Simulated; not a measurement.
# NH3S (triplet): correlated methods under varied settings at distance N1–H4 along a hydrogen transfer = 1.061 Å

Aim: run NH3S (triplet) at one geometry under a spread of methods and options, and see what each costs and gives.

Method: the settings change from run to run; program: unnamed code, Gaussian basis.

7 further runs of the same task are left out: 7 that didn't finish.

**1. The geometry**

The geometry derives from fragments relaxed apart (PBE0/def2-TZVP) and kept rigid, so it is no stationary point. A hydrogen atom is moved between rigid fragments.

5 atoms, charge 0, spin multiplicity 3.

Atoms are counted from 1 here; the program's logs count them from 0.

Bond lengths: N1–H2 1.012 Å, N1–H3 1.012 Å, N1–H4 1.061 Å. Angles: H2–N1–H3 107.1°, H2–N1–H4 107.1°, H3–N1–H4 107.1°.

**2. MP2 on ROHF/6-31G**

File in.yaml:

```yaml
crystal:
  periodic: [false, false, false]
  atoms:
    - {symbol: N, position_ang: [-1.793885, -0.011611, -0.018072]}
    - {symbol: H, position_ang: [-2.091165, 0.956222, -0.018071]}
    - {symbol: H, position_ang: [-2.091164, -0.413910, 0.862188]}
    - {symbol: H, position_ang: [-0.732885, -0.011611, -0.018072]}
    - {symbol: S, position_ang: [0.938115, -0.011610, -0.018072]}
basis:
  gaussian: {orbitals: 6-31G}
magnetization: {spin_polarized: false, initial_magnetization: 2}
correlation: {method: mp2, electrons: outside_noble_gas}
accuracy: high
scf: {lower_state_search: off}
```

Started as:

```
> dft run in.yaml --threads 1 --pin off --events-out ev --progress --plain --max-ram 2393MiB
```

What it wrote:

```text
Functional definition: HF
  name "HF"
  cite "Fock, Z. Phys. 61, 126 (1930) doi:10.1007/BF01340294"
  parent pbe
  exchange = exact_x
  correlation = 0
these checks for a lower state are left out or cut short: stability, starts, cluster_reference, orbital_swaps, neighbouring_geometries, increment
625 factors; integrals over basis functions are off by at most 3.4e-9 eV
mean field evaluation 1: about -12341.1603 eV, gradient 2.3e1 eV
mean field evaluation 2: about -12341.1606 eV, gradient 2.3e1 eV
mean field evaluation 4: about -12342.6353 eV, gradient 3.9e0 eV
mean field evaluation 8: about -12342.7340 eV, gradient 9.4e-2 eV
mean field -12342.73408806 eV, -453.5871115305 hartree, gradient 3.7e-8 eV, S^2 2.000000; 0 other end points of the search recorded, 0 dependent functions left out
6 core orbitals not correlated: weight in the atoms' cores, before any rotation towards them, 1.000 or more for the frozen orbitals, at most 0.000 for the correlated occupied ones
reference -12342.73408806 eV, -453.5871115305 hartree; 8, 6 occupied and 14, 16 virtual orbitals, 625 factors
second order -3.88002781 eV of doubles, -0.03552048 eV of singles
Total energy: -12346.64963635 eV, -453.7310052762 hartree
Checks for a lower state left out: stability, starts, cluster_reference, orbital_swaps, neighbouring_geometries, increment
```

Run time: 0.24 s. Hardware: 1 thread of Arm Neoverse V2, shared host.

**3. CCSD(T)/def2-SVP**

Edit in.yaml of step 2 so:

```diff
@@ -9,6 +9,6 @@
 basis:
-  gaussian: {orbitals: 6-31G}
+  gaussian: {orbitals: def2-SVP, fitting: {mean_field: def2-universal-jkfit}}
 magnetization: {spin_polarized: false, initial_magnetization: 2}
-correlation: {method: mp2, electrons: outside_noble_gas}
-accuracy: high
+hamiltonian: {xc: {name: B3LYP}}
+correlation: {method: ccsd_t, electrons: outside_noble_gas}
 scf: {lower_state_search: off}
```

Launched as before.

What it wrote, shortened:

```text
Functional definition: B3LYP
  name "B3LYP"
  cite "Stephens, Devlin, Chabalowski & Frisch, J. Phys. Chem. 98, 11623 (1994) doi:10.1021/j100096a001"
  cite "Becke, Phys. Rev. A 38, 3098 (1988) doi:10.1103/PhysRevA.38.3098"
  cite "Lee, Yang & Parr, Phys. Rev. B 37, 785 (1988) doi:10.1103/PhysRevB.37.785"
  cite "Vosko, Wilk & Nusair, Can. J. Phys. 58, 1200 (1980) doi:10.1139/p80-159"
[...]
259 factors; integrals over basis functions are off by at most 1.8e-1 eV
[...]
mean field -12367.18283853 eV, -454.4855865384 hartree, gradient 1.5e-6 eV, S^2 2.000000; 0 other end points of the search recorded, 0 dependent functions left out
6 core orbitals not correlated: weight in the atoms' cores, before any rotation towards them, 1.000 or more for the frozen orbitals, at most 0.000 for the correlated occupied ones
reference -12339.01298515 eV, -453.4503635208 hartree; 8, 6 occupied and 33, 35 virtual orbitals, 259 factors
second order -8.08263998 eV of doubles, -0.38084853 eV of singles
cycle   1  -8.79560173 eV  change   -3.4e-1 eV  update   6.2e-2
[...]
cycle  15  -9.09881826 eV  change    5.0e-6 eV  update   4.6e-6
perturbative correction -0.20293100 eV, -0.0074575768 hartree
Total energy: -12348.31473441 eV, -453.7921965011 hartree
Checks for a lower state left out: stability, starts, cluster_reference, orbital_swaps, neighbouring_geometries, increment
```

It took 1.4 s on 1 thread of Arm Neoverse V2, shared host.

From the report: correlation -9.3017 eV; T1 0.036; largest double amplitude 0.04. The orbitals are Kohn-Sham ones, so correlation energy and T1 don't compare with those on Hartree-Fock orbitals.

**4. MRCISD+Q(2,4)/STO-3G**

Edit in.yaml of step 3 so:

```diff
@@ -9,6 +9,4 @@
 basis:
-  gaussian: {orbitals: def2-SVP, fitting: {mean_field: def2-universal-jkfit}}
+  gaussian: {orbitals: STO-3G}
 magnetization: {spin_polarized: false, initial_magnetization: 2}
-hamiltonian: {xc: {name: B3LYP}}
-correlation: {method: ccsd_t, electrons: outside_noble_gas}
-scf: {lower_state_search: off}
+correlation: {method: fic_mrcisd_q, electrons: all, active_space: {window: {electrons: 2, orbitals: 4}}}
```

Same command.

What it wrote, shortened:

```text
Functional definition: HF
  name "HF"
  cite "Fock, Z. Phys. 61, 126 (1930) doi:10.1007/BF01340294"
  parent pbe
[...]
196 factors; integrals over basis functions are off by at most 2.6e-5 eV
[...]
mean field -12205.78550472 eV, -448.5543439197 hartree, gradient 2.3e-6 eV, S^2 2.000000; 10 other end points of the search recorded, 0 dependent functions left out
reference -12205.78550472 eV, -448.5543439197 hartree; 14, 12 occupied and 3, 5 virtual orbitals, 196 factors
state -12205.78550471 eV, -448.5543439197 hartree
contracted CI cycle   1: correlation 0.00000000 eV, 0.0000000000 hartree, residual 1.03e1 eV
contracted CI cycle   2: correlation -1.77302322 eV, -0.0651574016 hartree, residual 2.33e0 eV
contracted CI cycle   3: correlation -1.86703266 eV, -0.0686121849 hartree, residual 6.55e-1 eV
contracted CI cycle   4: correlation -1.87331711 eV, -0.0688431340 hartree, residual 1.70e-1 eV
contracted CI cycle   5: correlation -1.87429210 eV, -0.0688789642 hartree, residual 8.36e-2 eV
contracted CI cycle   6: correlation -1.87444046 eV, -0.0688844162 hartree, residual 3.30e-2 eV
contracted CI cycle   7: correlation -1.87445723 eV, -0.0688850328 hartree, residual 9.53e-3 eV
contracted CI cycle   8: correlation -1.87445863 eV, -0.0688850839 hartree, residual 3.10e-3 eV
contracted CI cycle   9: correlation -1.87445873 eV, -0.0688850879 hartree, residual 7.13e-4 eV
state -12205.78550471 eV, -448.5543439197 hartree; corrected -12207.73399617 eV, -448.6259496599 hartree
WARN: 2 active orbitals are nearly empty or full. The corrections depend on them more than the energy does, and are more stable in an active space without them
Total energy: -12207.73399617 eV, -448.6259496599 hartree
```

Wall time 0.54 s (1 thread of Arm Neoverse V2, shared host).

From the report: 10 determinants; active occupations 1.00, 1.00, 0.00, 0.00. The report marks this result as in doubt.

**5. CCSD(T)/6-31G**

Edit in.yaml of step 4 so:

```diff
@@ -9,4 +9,6 @@
 basis:
-  gaussian: {orbitals: STO-3G}
-magnetization: {spin_polarized: false, initial_magnetization: 2}
-correlation: {method: fic_mrcisd_q, electrons: all, active_space: {window: {electrons: 2, orbitals: 4}}}
+  gaussian: {orbitals: 6-31G, fitting: {mean_field: def2-universal-jkfit}}
+magnetization: {spin_polarized: true, initial_magnetization: 2}
+hamiltonian: {xc: {name: PBE}}
+correlation: {method: ccsd_t, electrons: valence}
+scf: {omitted_lower_state_checks: [cluster_reference]}
```

Same command.

What it wrote, shortened:

```text
Functional definition: PBE
  name "PBE"
  cite "Perdew, Burke & Ernzerhof, Phys. Rev. Lett. 77, 3865 (1996) doi:10.1103/PhysRevLett.77.3865"
  parent pbe
[...]
259 factors; integrals over basis functions are off by at most 2.4e-2 eV
[...]
mean field -12363.48671879 eV, -454.3497566434 hartree, gradient 4.1e-6 eV, S^2 2.001898; 12 other end points of the search recorded, 0 dependent functions left out
6 core orbitals not correlated: weight in the atoms' cores, before any rotation towards them, 1.000 or more for the frozen orbitals, at most 0.000 for the correlated occupied ones
reference -12342.02452262 eV, -453.5610354814 hartree; 8, 6 occupied and 14, 16 virtual orbitals, 259 factors
second order -4.33465417 eV of doubles, -0.37089793 eV of singles
cycle   1  -4.75508580 eV  change   -1.1e-1 eV  update   6.4e-2
[...]
cycle  12  -5.06512904 eV  change   -6.1e-6 eV  update   9.7e-6
perturbative correction -0.07582488 eV, -0.0027865130 hartree
WARN: these amplitudes may be one of several solutions (largest doubles amplitude 0.05, level shift 0.40 eV)
Total energy: -12347.16547654 eV, -453.7499620534 hartree
Checks for a lower state left out: cluster_reference
```

It took 5.5 s on 1 thread of Arm Neoverse V2, shared host.

From the report: ⟨S²⟩ of the determinant 2.002 (pure triplet: 2.00); correlation -5.1410 eV; T1 0.050; largest double amplitude 0.05. The orbitals are Kohn-Sham ones, so correlation energy and T1 don't compare with those on Hartree-Fock orbitals. The report flags that the cluster equations may have other roots.

**6. The runs in one table**

 † marks a result that the program doubts.

| level | correlated | functions | energy (eV) | time |
| --- | --- | --- | --- | --- |
| MP2 on ROHF/6-31G | outside noble gas | 28 | -12346.6496 | 0.24 s |
| CCSD(T)/def2-SVP (on B3LYP orbitals) | outside noble gas | 47 | -12348.3147 | 1.4 s |
| MRCISD+Q(2,4)/STO-3G † | all | 17 | -12207.7340 | 0.54 s |
| CCSD(T)/6-31G (on PBE orbitals) † | valence | 28 | -12347.1655 | 5.5 s |

**7. Results**

| quantity | value |
| --- | --- |
| runs | 4 |
| quickest | MP2 on ROHF/6-31G, 0.24 s |
| slowest | CCSD(T)/6-31G (on PBE orbitals) †, 5.5 s |

In words: Total energies in different bases, with other cores or another treatment of relativity can't be set against each other. CCSD(T)/6-31G (on PBE orbitals) † took 23 times as long as MP2 on ROHF/6-31G; the jobs differ in more than the method.
